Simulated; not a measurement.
We consider rock-salt RbF, described by RPBE (PAW).

Numerical settings: plane-wave cutoff 520 eV, 10×10×10 k mesh, Fermi–Dirac smearing 0.01 eV, scalar-relativistic PAW data made under PBE.

Pressure at four volumes; x = ln(V/26.002 Å³). One pressure is withheld.

```json
[
 {"V (Å³/atom)": "24.442", "x": "-0.0619", "P (GPa)": "?"},
 {"V (Å³/atom)": "24.962", "x": "-0.0408", "P (GPa)": "0.844"},
 {"V (Å³/atom)": "26.002", "x": "0.0000", "P (GPa)": "0.000"},
 {"V (Å³/atom)": "27.562", "x": "0.0583", "P (GPa)": "-0.955"}
]
```

Task: Pass a parabola P(x) through the three rows shown, estimate the bulk modulus and its pressure derivative near zero pressure, and predict the withheld pressure.

Result: Slopes between the rows: (0.000 − (0.844))/(0.0000 − (-0.0408)) = -20.69 and (-0.955 − (0.000))/(0.0583 − (0.0000)) = -16.38 GPa. Their difference over the span 0.0991 is c = 4.31/0.0991 = 43.5 GPa, so P(x) = 0.844 + (-20.69)(x − (-0.0408)) + 43.5 (x − (-0.0408))(x − (0.0000)). At the middle row B = −dP/dx = −[-20.69 + 43.5 × 0.0408] = 18.9 GPa, and B′ = dB/dP = 2c/B = 4.6. At x = -0.0619 the parabola gives 1.337 GPa; the run gives 1.345 GPa. The Birch–Murnaghan fit to the energies at all volumes has B0 = 18.8 GPa and B′ = 4.7.

Measured, for comparison: bulk modulus 30.1 GPa (4 K, zero-point motion not removed; as tabulated in Doll and Stoll (1998), arXiv:cond-mat/9801031). Computed (rounded) less measured: bulk modulus -38 %.

Note: the cell is over a tenth larger than the published one: the level's own overestimate first of all, though another phase or state, or a fault of the published cell, is possible.
